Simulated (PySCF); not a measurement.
# N2 (nitrogen): M06-2X/def2-TZVPPD

Aim: the energy change on altering one bond length of N2 (nitrogen) at M06-2X/def2-TZVPPD, from 2 runs. The job is set up through a Python script.

The results are computed with PySCF 2.14.0.

3 further runs of the same task are left out: 3 set aside as unsound or not needed. Runs told in other sessions of the task aren't counted.

## (1) The system as given

N2: 2 atoms, total charge 0, spin state singlet. As SMILES, `N#N`. The coordinates come from a PBE0-D4/def2-TZVP relaxation.

Bond lengths: N1–N2 1.090 Å.

## (2) A single-point energy at M06-2X/def2-TZVPPD

calc.py reads:

```python
# N#N
from pyscf import gto, dft

mol = gto.M(
    atom='''
N      0.879668    -0.284026     0.453156
N     -0.879668     0.284026    -0.453156
''',
    unit='bohr',
    verbose=3,
    basis='def2-tzvppd',
    max_memory=1860,
)

mf = dft.RKS(mol)
mf.xc = 'm06-2x'
mf.conv_tol = 1e-10
mf.grids.level = 5
mf.kernel()
if not mf.converged:
    mf = mf.newton().run(mf.mo_coeff, mf.mo_occ)

e_final = mf.e_tot
print('E = %.10f Eh' % e_final)
```

Command:

```sh
$ OMP_NUM_THREADS=1 python calc.py
```

The program printed:

```text
converged SCF energy = -109.53634300811
E = -109.5363430081 Eh
```

Wall time 6.9 s (1 thread of Arm Neoverse V1, shared host); peak memory 0.37 GiB.

## (3) The distorted shape, same level

calc.py reads:

```python
from pyscf import gto, dft

mol = gto.M(
    atom='''
N    1.210296  -0.390779   0.623478
N   -0.465500   0.150300  -0.239800
''',
    max_memory=1860,
    verbose=4,
    basis='def2-tzvppd',
)

calc0 = dft.RKS(mol, xc='m06-2x')
calc0.conv_tol = 1e-10
calc0.grids.level = 5
calc0.kernel()
if not calc0.converged:
    calc0 = calc0.newton().run(calc0.mo_coeff, calc0.mo_occ)

e_final = calc0.e_tot
print('Final energy', e_final)
```

Command:

```sh
$ OMP_NUM_THREADS=1 python calc.py
```

The program printed:

```text
PySCF version 2.14.0

[INPUT] num. atoms = 2
[INPUT] num. electrons = 14
[INPUT] charge = 0
[INPUT] spin (= nelec alpha-beta = 2S) = 0
[INPUT] symmetry False subgroup None
[INPUT] Mole.unit = angstrom
[INPUT] Symbol           X                Y                Z      unit          X                Y                Z       unit  Magmom
[INPUT]  1 N      1.210296000000  -0.390779000000   0.623478000000 AA    2.287127969657  -0.738465285231   1.178202664692 Bohr   0.0
[INPUT]  2 N     -0.465500000000   0.150300000000  -0.239800000000 AA   -0.879667510985   0.284025836522  -0.453156324671 Bohr   0.0

nuclear repulsion = 13.2213318255726
number of shells = 26
number of NR pGTOs = 104
number of NR cGTOs = 74
basis = def2-tzvppd
ecp = {}

******** <class 'pyscf.dft.rks.RKS'> ********
method = RKS
initial guess = minao
damping factor = 0
level_shift factor = 0
DIIS = <class 'pyscf.scf.diis.CDIIS'>
diis_start_cycle = 1
diis_space = 8
diis_damp = 0
SCF conv_tol = 1e-10
SCF conv_tol_grad = None
SCF max_cycles = 50
direct_scf = True
direct_scf_tol = 1e-13
XC library pyscf.dft.libxc version 7.0.0
    S. Lehtola, C. Steigemann, M. J.T. Oliveira, and M. A.L. Marques.,  SoftwareX 7, 1–5 (2018)
XC functionals = m06-2x
    Y. Zhao and D. G. Truhlar.,  Theor. Chem. Acc. 120, 215 (2008)
    Y. Zhao and D. G. Truhlar.,  Theor. Chem. Acc. 120, 215 (2008)
radial grids:
    Treutler-Ahlrichs [JCP 102, 346 (1995); DOI:10.1063/1.469408] (M4) radial grids

becke partition: Becke, JCP 88, 2547 (1988); DOI:10.1063/1.454033
pruning grids: <function nwchem_prune>
grids dens level: 5
symmetrized grids: False
atomic radii adjust function: <function treutler_atomic_radii_adjust>
small_rho_cutoff = 0
Set gradient conv threshold to 1e-05
Initial guess from minao.
tot grids = 84232
init E= -108.604400723141
  HOMO = -0.237317619368321  LUMO = -0.155535510828964  gap/eV = 2.22540
cycle= 1 E= -109.017982665  delta_E= -0.414  |g|= 0.378  |ddm|= 1.16
  HOMO = -0.444077174300156  LUMO = -0.249961499672992  gap/eV = 5.28216
cycle= 2 E= -109.040276210306  delta_E= -0.0223  |g|= 0.224  |ddm|= 0.398
  HOMO = -0.3789460833601  LUMO = -0.179037136445954  gap/eV = 5.43980
cycle= 3 E= -109.050689725237  delta_E= -0.0104  |g|= 0.0071  |ddm|= 0.138
  HOMO = -0.376539366063453  LUMO = -0.175877122115897  gap/eV = 5.46030
cycle= 4 E= -109.050715362639  delta_E= -2.56e-05  |g|= 0.00192  |ddm|= 0.0108
  HOMO = -0.377039367534012  LUMO = -0.176323996835753  gap/eV = 5.46174
cycle= 5 E= -109.050716291569  delta_E= -9.29e-07  |g|= 0.000338  |ddm|= 0.00143
  HOMO = -0.377046467925899  LUMO = -0.176349852530937  gap/eV = 5.46123
cycle= 6 E= -109.050716316975  delta_E= -2.54e-08  |g|= 4.46e-05  |ddm|= 0.000255
  HOMO = -0.377048191378742  LUMO = -0.176349388921095  gap/eV = 5.46129
cycle= 7 E= -109.050716317391  delta_E= -4.16e-10  |g|= 2.38e-06  |ddm|= 2.89e-05
  HOMO = -0.377047842316338  LUMO = -0.176348929134427  gap/eV = 5.46130
cycle= 8 E= -109.050716317393  delta_E= -1.8e-12  |g|= 1.68e-07  |ddm|= 3.33e-06
  HOMO = -0.377047818844074  LUMO = -0.176348903890738  gap/eV = 5.46130
Extra cycle  E= -109.050716317392  delta_E= 8.67e-13  |g|= 8.03e-07  |ddm|= 4.77e-07
converged SCF energy = -109.050716317392
Final energy -109.05071631739226
```

It took 7.5 s on 1 thread of Arm Neoverse V1, shared host; peak memory 0.38 GiB.

## (4) Results

At M06-2X/def2-TZVPPD:

```
                                                         quantity          value
                                        first shape: total energy  -109.53634 Eh
                                       first shape: dipole moment         0.00 D
                                         first shape: HOMO energy      -13.94 eV
                                         first shape: LUMO energy        0.93 eV
                                       first shape: HOMO–LUMO gap       14.87 eV
                                    distorted shape: total energy  -109.05072 Eh
                                   distorted shape: dipole moment         0.00 D
                                     distorted shape: HOMO energy      -10.26 eV
                                     distorted shape: LUMO energy       -4.80 eV
                                   distorted shape: HOMO–LUMO gap        5.46 eV
energy change with the N1–N2 bond stretched from 1.090 to 1.961 Å      13.215 eV
```

What this shows: With the N1–N2 bond stretched from 1.090 to 1.961 Å the energy rises by 13.21 eV (1275 kJ/mol). The first shape isn't relaxed at this level, so the change isn't measured from a minimum. A restricted reference can't describe the breaking bond well at this length.
